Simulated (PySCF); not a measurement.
## Computed and published core binding energies of `[SiH4]`

Measured values to reproduce (core binding energies): Si 1s of Si1 1847.00 eV [4]; Si 1s of Si1 1847.00 eV [5]; Si 1s of Si1 1847.00 eV [6]. Sources and the comparison follow the method.

Species: SiH4.
Structure used (PBE0-D3(BJ)/def2-SVP), in Å, numbered top down from 1:
```xyz
5
SiH4 angstrom
Si     0.0186   -0.0207   -0.0194
H     -0.1754    1.2070   -0.8463
H     -0.7291    0.1209    1.2649
H      1.4723   -0.2027    0.2677
H     -0.4943   -1.2092   -0.7634
```

The calculation used PySCF, delta-SCF UKS SCAN, pcX-2 on the ionised atom, pcseg-1 elsewhere, spin-free X2C. Binding energies are ΔSCF values: E(core-ionised, relaxed orbitals) − E(ground state) at a fixed geometry, referred to the vacuum level.

```json
{"atom": "Si1", "environment": "four-coordinate silicon", "level": "Si 1s", "this calculation (eV)": "1846.89", "reference (eV)": "1843.30", "difference (eV)": "+3.59", "source": "[1]"}
{"atom": "Si1", "environment": "four-coordinate silicon", "level": "Si 1s", "this calculation (eV)": "1846.89", "reference (eV)": "1843.79", "difference (eV)": "+3.10", "source": "[2]"}
{"atom": "Si1", "environment": "four-coordinate silicon", "level": "Si 1s", "this calculation (eV)": "1846.89", "reference (eV)": "1845.50", "difference (eV)": "+1.39", "source": "[3]"}
{"atom": "Si1", "environment": "four-coordinate silicon", "level": "Si 1s", "this calculation (eV)": "1846.89", "reference (eV)": "1847.00", "difference (eV)": "-0.11", "source": "[4]"}
{"atom": "Si1", "environment": "four-coordinate silicon", "level": "Si 1s", "this calculation (eV)": "1846.89", "reference (eV)": "1847.00", "difference (eV)": "-0.11", "source": "[5]"}
{"atom": "Si1", "environment": "four-coordinate silicon", "level": "Si 1s", "this calculation (eV)": "1846.89", "reference (eV)": "1847.00", "difference (eV)": "-0.11", "source": "[6]"}
{"atom": "Si1", "environment": "four-coordinate silicon", "level": "Si 1s", "this calculation (eV)": "1846.89", "reference (eV)": "1847.20", "difference (eV)": "-0.31", "source": "[7]"}
```

[1] computed, CVS-FCI/ACVTZ, gas; Reference energies for non-relativistic core ionization potentials, arXiv:2604.05920 Note: vertical, non-relativistic; basis ACVTZ (aug-cc-pCVXZ family as the paper defines it).
[2] computed, CVS-FCI/ACVQZ, gas; Reference energies for non-relativistic core ionization potentials, arXiv:2604.05920 Note: vertical, non-relativistic; basis ACVQZ (aug-cc-pCVXZ family as the paper defines it).
[3] computed, CVS-FCI/ACVDZ, gas; Reference energies for non-relativistic core ionization potentials, arXiv:2604.05920 Note: vertical, non-relativistic; basis ACVDZ (aug-cc-pCVXZ family as the paper defines it).
[4] measured, gas; Cunha, Hait, Kang, Mao, Head-Gordon, J. Phys. Chem. Lett. 2022, 13, 3438 (arXiv:2111.08405)
[5] measured, gas; Reference energies for non-relativistic core ionization potentials, arXiv:2604.05920
[6] measured, gas; Zheng, Zhang, Jin, Southworth, Cheng, Phys. Chem. Chem. Phys. 2022, 24, 13587
[7] computed, SFX2C-1e-ΔCCSD(T)/cc-pCVTZ-unc* + high-level relativistic corrections, gas; Zheng, Zhang, Jin, Southworth, Cheng, Phys. Chem. Chem. Phys. 2022, 24, 13587

Problem. How well does this level of theory reproduce the measurements here?

Solution. The one measured value differs by -0.11 eV, too little evidence for a typical error. The calculation is vertical and has no vibrational structure, and measured positions depend on the energy calibration.

Problem. What does the calculation give for the levels without a reference value here?

Solution. Si1 Si 2p3/2 107.17 eV.

2p3/2 and 2p1/2 are the ΔSCF energy of one spin-free 2p hole plus the eigenvalues of a spin–orbit and ligand-field matrix of the shell. 2p1/2 minus 2p3/2 (ligand field included): Si 0.62 eV. Geometry: PBE0-D3(BJ)/def2-SVP; no solvent, vibrations or thermal averaging.

Time and hardware: the PySCF run behind this (5 atoms in its input) took 1.6 s on one thread of Intel Xeon 6975P-C, with a peak memory of 0.34 GiB. The host was shared with other jobs, which can slow a run.
